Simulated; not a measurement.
Question: MgS (rock salt, space group No. 225) is relaxed with r²SCAN (plane waves, PAW). What lattice parameters of the conventional cell result?

Answer: a = 5.203 Å.

Question: Is it a metal or does it have a gap at this level?

Answer: A gap of 3.46 eV, indirect.

Measured, for comparison: a (Å) 5.188 [static lattice; 0 K; as given in Tamar Goldzak, Xiao Wang, Hong-Zhou Ye et al., The Journal of Chemical Physics (2022), arXiv:2208.04865] against 5.203. The calculation is for a static lattice.

Space group Fm-3m (rock salt). The r²SCAN relaxation kept the symmetry of its start.

Potentials: the later of the program's two PAW sets.
